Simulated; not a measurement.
**Property card for BAs**

BAs:
```
CELL_PARAMETERS angstrom
      0.00000     2.38398     2.38398
      2.38398     0.00000     2.38398
      2.38398     2.38398     0.00000
ATOMIC_POSITIONS crystal
  As 0.75000 0.75000 0.75000
  B  0.00000 0.00000 0.00000
```

Space group F-43m (No. 216), zinc blende; conventional cell a = b = c = 4.768 Å, α = β = γ = 90.00°.

Method: PBEsol in a plane-wave PAW code. Geometry: relaxed at this level of theory. Other levels are named where they apply.

### Cell and energy

```yaml
volume_per_atom: 13.55 Å³
density: 5.25 g/cm³
Formation energy from the elements (no fitted shifts): -3.7 kJ/mol of atoms
```

### Electronic structure

```yaml
band_gap: 1.08 eV (indirect)
valence_band_maximum: at Γ
conduction_band_minimum: on the Γ–X line, 80 % of the way from Γ (6 equivalent valleys)
smallest_direct_gap_on_the_standard_path: 3.25 eV
electron_effective_mass: 0.21, 0.21, 1.1 mₑ (principal values)
Hole effective mass, band 1 of 3 at the edge: 0.23 along [100], 1.9 along [110], 0.55 along [111] (mₑ)
Hole effective mass, band 2 of 3 at the edge: 0.22 along [100], 0.12 along [110], 0.10 along [111] (mₑ)
Hole effective mass, band 3 of 3 at the edge: 0.23 along [100], 0.23 along [110], 0.55 along [111] (mₑ)
HSE06 gap on the PBEsol cell: 1.82 eV
Gap with spin–orbit coupling: 1.01 eV
```

### Mechanics

```yaml
Bulk modulus (Birch–Murnaghan fit): 140 GPa
Pressure derivative B′: 4.1
Elastic constants (relaxed ions, GPa): C11 = 278, C12 = 71.8, C44 = 150
mechanical_stability: stable (all eigenvalues of C positive)
hill_bulk_and_shear_moduli: 140 and 129 GPa
Young's modulus: 296 GPa
Poisson's ratio: 0.15
debye_temperature_from_the_elastic_constants: 680 K
Piezoelectric stress constants (proper, relaxed ions, C/m²): e14 = e25 = e36 = 0.16
```

### Dielectric response

```yaml
Electronic dielectric constant ε∞ (DFPT): 9.87
Born charges (a third of the trace): As +0.49, B -0.49 e
Largest static χ(2) component: 34 pm/V
```

Measured values beside these (the calculation is for a static lattice, so differences also hold thermal and zero-point effects unless the basis says static lattice):

| quantity | measured | PBEsol | basis and source |
|---|---|---|---|
| gap (eV) | 1.82 | 1.08 (1.01 with spin–orbit coupling); HSE06 1.82 | indirect, absorption edge; room temperature; sources disagree; as given in Joon Sang Kang, Man Li, Huan Wu et al., Applied Physics Letters (2019), arXiv:1911.11281 |
| a (Å) | 4.777 | 4.768 | room temperature; as given in M J Lucero, T M Henderson, G E Scuseria, Journal of Physics Condensed Matter (2012), arXiv:1111.4515 |
| B₀ (GPa) | 142 | 140 | temperature not stated; as given in PMC11618452 (zinc blende boron arsenide), quoting Tian et al. |
| C11 (GPa) | 285 | 278 | room temperature; as given in Joon Sang Kang, Man Li, Huan Wu et al., Applied Physics Letters (2019), arXiv:1911.11281 |
| C12 (GPa) | 79.5 | 71.8 | room temperature; as given in Joon Sang Kang, Man Li, Huan Wu et al., Applied Physics Letters (2019), arXiv:1911.11281 |
| C44 (GPa) | 149 | 150 | room temperature; sources disagree; as given in Joon Sang Kang, Man Li, Huan Wu et al., Applied Physics Letters (2019), arXiv:1911.11281 |

Symmetry was held in the PBEsol relaxation. Signs of piezoelectric constants follow the polarity of the cell as given. The references are the lowest solids computed at this level, not always the standard phases. Scalar-relativistic: spin–orbit coupling is off unless named, which matters more the heavier the elements.

Potentials: the later of the program's two PAW sets.
